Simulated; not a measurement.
According to the unnamed program at the PBE level (PAW), InSe in the hexagonal phase (P6_3/mmc; In on 4f, Se on 4f) relaxes to a = 4.088 Å, c = 18.598 Å. In has 3 nearest neighbours from 2.68 Å (trigonal pyramidal); Se has 3 nearest neighbours from 2.68 Å (trigonal pyramidal). Its formation energy from the elements is -0.52 eV/atom, with no fitted shifts.

The Kohn–Sham gap is 0.76 eV (direct). The valence maximum lies at Γ and the conduction minimum at Γ.

Measured, for comparison: gap (eV) 1.17 [temperature not stated; as given in Sangtae Kim, Miso Lee, Changho Hong et al., Scientific Data (2020), doi:10.1038/s41597-020-00723-8] against 0.76 (no spin–orbit coupling). The calculation is for a static lattice.

Symmetry was held in the PBE relaxation. A crystal of weakly bound layers computed without a dispersion correction: the cell and the soft elastic constants depend strongly on that. The references are the lowest solids computed at this level, not always the standard phases. Spin–orbit coupling is left out wherever it is not named.

Potentials: the earlier of the program's two PAW sets.
